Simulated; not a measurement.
## Al, first-principles data

Al:
```
Al
1.0
    0.00000     2.01979     2.01979
    2.01979     0.00000     2.01979
    2.01979     2.01979     0.00000
Al
1
Cartesian
  0.00000   0.00000   0.00000
```

Space group Fm-3m (No. 225), fcc (Cu type); conventional cell a = b = c = 4.040 Å, α = β = γ = 90.00°.

Method: DFT-PBE with PAW potentials. Structure relaxed to zero pressure with the same functional. Other levels are named where they apply.

Cell and energy:

```json
{
 "volume_per_atom": "16.48 Å³",
 "density": "2.72 g/cm³"
}
```

Electronic structure:

```json
{
 "electronic_character": "metallic (no gap)",
 "Density of states at the Fermi level": "0.38 states/eV per atom (mean over ±0.08 eV)"
}
```

Mechanics:

```json
{
  "Bulk modulus (Birch–Murnaghan fit)": "778 kbar",
  "Pressure derivative B′": "4.7",
  "Elastic constants (relaxed ions, GPa)": "C11 = 114, C12 = 59.9, C44 = 37.2",
  "mechanical_stability": "stable (all eigenvalues of C positive)",
  "hill_bulk_and_shear_moduli": "78.0 and 32.8 GPa",
  "Young's modulus": "86.3 GPa",
  "Poisson's ratio": "0.32",
  "debye_temperature_from_the_elastic_constants": "455 K"
}
```

Measured values beside these (the calculation is for a static lattice, so differences also hold thermal and zero-point effects unless the basis says static lattice):

| quantity | measured | PBE | basis and source |
|---|---|---|---|
| a (Å) | 4.018 | 4.040 | static lattice; 0 K; static lattice: zero-point anharmonic expansion removed; as given in Daniel Mejia-Rodriguez, S. B. Trickey, Physical review. B. (2018), arXiv:1807.09216 |
| B₀ (GPa) | 80.8 | 77.8 | static lattice; 0 K; corrected for temperature and zero-point phonon effects; as given in H. Levämäki, M. P. J. Punkkinen, K. Kokko et al., Physical Review B (2014), arXiv:1402.3671 |
| C11 (GPa) | 114 | 114 | 0 K or low temperature; 0 K; low-temperature values given for 0 K; zero-point effects included; as given in Changle Li, Song Lu, Levente Vitos, Scripta Materialia (2021), arXiv:2102.01972 |
| C12 (GPa) | 61.9 | 59.9 | 0 K or low temperature; 0 K; low-temperature values given for 0 K; zero-point effects included; as given in Changle Li, Song Lu, Levente Vitos, Scripta Materialia (2021), arXiv:2102.01972 |
| C44 (GPa) | 31.6 | 37.2 | 0 K or low temperature; 0 K; low-temperature values given for 0 K; zero-point effects included; as given in Changle Li, Song Lu, Levente Vitos, Scripta Materialia (2021), arXiv:2102.01972 |

The cell was relaxed with PBE under the symmetry of its start. As this level gives no gap, shear constants depend on the k-mesh and smearing (Fermi–Dirac, 0.1 eV here).

Potentials: the earlier of the program's two PAW sets.
